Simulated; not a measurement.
1T (CdI2-type) HfSe2, band gap

Reference value: 1.1 eV (measured, temperature not stated, no zero-point or thermal correction; as tabulated in Das et al. (2018), arXiv:1807.05623).

Task: Put these levels in order of the band gap that they give for 1T (CdI2-type) HfSe2, smallest first: HSE06+SOC, PBEsol+SOC, r²SCAN+SOC.

Result: PBEsol+SOC (0.21 eV), r²SCAN+SOC (0.62 eV), HSE06+SOC (0.94 eV)

Differences against the reference: PBEsol+SOC -0.89 eV, r²SCAN+SOC -0.48 eV, HSE06+SOC -0.16 eV.

Density-functional values are differences of (generalised) Kohn–Sham levels of a static lattice; semilocal ones lie below quasiparticle gaps as a rule. Measured values hold zero-point and thermal shifts unless a correction is named.  Values are at the measured cell (atoms relaxed with PBEsol). Cutoffs and k meshes differ between the levels. The program's density-functional and Hartree–Fock values are scalar-relativistic unless marked +SOC, with PAW data made under PBE.

Differences are worked out from the printed values.
